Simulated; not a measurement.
# C4H9Cl: up Jacob's ladder to CCSD(T)

How much do the methods differ for C4H9Cl? The plan is to run it at one geometry with functionals of several rungs and with coupled cluster. The yardstick is the atomisation energy at the CCSD(T) limit.

Method: functionals in def2-TZVPP, the program's frozen cores in correlated methods; program: unnamed code, Gaussian basis.

The runs, in order: LDA (SPW92), PBE-D4, revPBE-D4, BLYP-D4, r2SCAN-D4, B97M-V, PBE0-D4, B3LYP-D4, r2SCANh-D4, r2SCAN0-D4, HSE06-D4, BHLYP-D4, CAM-B3LYP-D4, LC-ωPBE, ωB97X-V, ωB97M-V, B2PLYP, PBE-QIDH; CCSD(T)/def2-SVP; CCSD(T)/def2-TZVPP; MP2/def2-QZVPP; extrapolation to the limit; RPA on PBE.

### Step 1. The geometry

The geometry comes from an earlier relaxation with PBE0-D4 in a triple-zeta def2 set; it is a stationary point, not always the lowest conformer.

SMILES `CCCCCl`, 14 atoms, charge 0, spin multiplicity 1.

Atoms are counted from 1 here; the program's logs count them from 0.

Bond lengths: C1–C2 1.518 Å, C1–H6 1.094 Å, C1–H7 1.094 Å, C1–H8 1.092 Å, C2–C3 1.519 Å, C2–H9 1.094 Å, C2–H10 1.096 Å, C3–C4 1.510 Å, C3–H11 1.095 Å, C3–H12 1.098 Å, C4–Cl5 1.790 Å, C4–H13 1.091 Å, C4–H14 1.089 Å. Angles: C2–C1–H6 111.4°, C2–C1–H7 111.1°, C2–C1–H8 111.4°, H6–C1–H7 107.5°, H6–C1–H8 107.7°, H7–C1–H8 107.6°, C1–C2–C3 112.5°, C1–C2–H9 109.9°, C1–C2–H10 109.8°, C3–C2–H9 109.1°, C3–C2–H10 109.1°, H9–C2–H10 106.3°, C2–C3–C4 114.4°, C2–C3–H11 110.1°, C2–C3–H12 109.5°, C4–C3–H11 109.2°, C4–C3–H12 107.0°, H11–C3–H12 106.5° and more.

### Step 2. LDA

This LDA is Slater exchange with PW92 correlation.

Input file in.yaml:

```yaml
crystal:
  periodic: [false, false, false]
  atoms:
    - {symbol: C, position_ang: [-1.524430, 0.759474, 0.972096]}
    - {symbol: C, position_ang: [-0.619106, 0.408526, -0.195168]}
    - {symbol: C, position_ang: [0.553207, -0.463457, 0.220057]}
    - {symbol: C, position_ang: [1.473763, -0.851547, -0.912843]}
    - {symbol: Cl, position_ang: [2.323229, 0.561515, -1.610028]}
    - {symbol: H, position_ang: [-1.939843, -0.138668, 1.438117]}
    - {symbol: H, position_ang: [-0.976273, 1.307297, 1.743619]}
    - {symbol: H, position_ang: [-2.360814, 1.385098, 0.653498]}
    - {symbol: H, position_ang: [-0.238304, 1.323086, -0.658665]}
    - {symbol: H, position_ang: [-1.195709, -0.111158, -0.969481]}
    - {symbol: H, position_ang: [1.135519, 0.036556, 1.001073]}
    - {symbol: H, position_ang: [0.177604, -1.396009, 0.661207]}
    - {symbol: H, position_ang: [0.925627, -1.313590, -1.734795]}
    - {symbol: H, position_ang: [2.252528, -1.536324, -0.579889]}
basis:
  gaussian: {orbitals: def2-TZVPP}
hamiltonian: {xc: lda}
output: {orbitals: {seedname: orbitals}}
```

The runs that follow: PBE-D4 (GGA); revPBE-D4 (GGA); BLYP-D4 (GGA); r2SCAN-D4 (meta-GGA); B97M-V (meta-GGA); PBE0-D4 (hybrid); B3LYP-D4 (hybrid); r2SCANh-D4 (hybrid); r2SCAN0-D4 (hybrid); HSE06-D4 (hybrid); BHLYP-D4 (hybrid); CAM-B3LYP-D4 (range-separated); LC-ωPBE (range-separated); ωB97X-V (range-separated); ωB97M-V (range-separated); B2PLYP (double hybrid); PBE-QIDH (double hybrid); CCSD(T) in def2-SVP; CCSD(T) in def2-TZVPP; MP2 in def2-QZVPP; RPA on PBE orbitals.

**Question.** What will the summary of the whole plan be? Wanted: atomisation energy, CCSD(T)/CBS; farthest beyond LDA; mean size of error, GGA; mean size of error, meta-GGA; mean size of error, hybrid; mean size of error, range-separated; mean size of error, double hybrid; gap, smallest and largest; T1 diagnostic.

The runs gave:

```
                               quantity                                                                                                  value
        atomisation energy, CCSD(T)/CBS                                                                                              55.550 eV
    functionals within 0.278 eV (0.5 %)  revPBE-D4, r2SCAN-D4, B97M-V, B3LYP-D4, r2SCANh-D4, CAM-B3LYP-D4, LC-ωPBE, ωB97X-V, ωB97M-V, PBE-QIDH
                    farthest beyond LDA                                                                                   BHLYP-D4 (-1.195 eV)
                mean size of error, GGA                                                                                               0.513 eV
           mean size of error, meta-GGA                                                                                               0.124 eV
             mean size of error, hybrid                                                                                               0.409 eV
    mean size of error, range-separated                                                                                               0.131 eV
      mean size of error, double hybrid                                                                                               0.287 eV
              gap, smallest and largest                                                              6.60 eV (LDA (SPW92)), 14.26 eV (LC-ωPBE)
                          T1 diagnostic                                                                                                 0.0085
triples share of the correlation energy                                                                                                  3.8 %
```

What this shows: The LDA atomisation energy is off by 7.427 eV (13 %): it overbinds. PBE-D4 is off by +0.989 eV. Double hybrids carry the basis error of their MP2 part in triple zeta, and no dispersion term here, so their miss is partly the set-up's. The rungs meta-GGA, range-separated miss on average by less than the doubt on the reference (0.278 eV), so they tie. The reference freezes the cores and leaves out relativity and excitations past (T), so misses under about 0.278 eV can't be ranked. Hartree-Fock recovers 76 % of the binding; the rest is correlation. CCSD(T) in def2-SVP is off by -2.182 eV, so the small basis spoils what the method gains. The gap grows from 6.6 to 14.3 eV across the functionals, mostly with the share of exact exchange. Against the measured enthalpy of formation, CCSD(T)/CBS is off by +0.035 eV and PBE-D4 by -0.954 eV. Left out at every level are anharmonicity, which would lower the calculated values a little, and the spin-orbit lowering of the C, Cl atoms, which would raise them by several kJ/mol an atom or more for Cl, Br and I; core-valence correlation, missing in the reference, would lower it.

**Sources of the measured values.**

From CRC Handbook of Chemistry and Physics, for the gas of C4H9Cl at 298.15 K: enthalpy of formation -154.4 kJ/mol.

Cost: 23 of the runs behind this (inputs of 14 atoms) took 0.85 s to 2.3 min of wall time each (median 2.9 s), on 4 threads of Intel Xeon 6975P-C. For example: BLYP-D4/def2-TZVPP single point, 1.3 s; LC-wPBE/def2-TZVPP single point, 1.7 s; CCSD(T)/def2-SVP single point, 2.6 s; r2SCANh-D4/def2-TZVPP single point, 2.9 s; wB97M-V/def2-TZVPP single point, 6.5 s; CCSD(T)/def2-TZVPP single point, 2.3 min. Launch command: `dft run in.yaml --threads 4 --pin off --events-out ev --progress --plain --max-ram 10444MiB`. Each time covers all that its run computed. The hosts were shared, and the program was a development build.
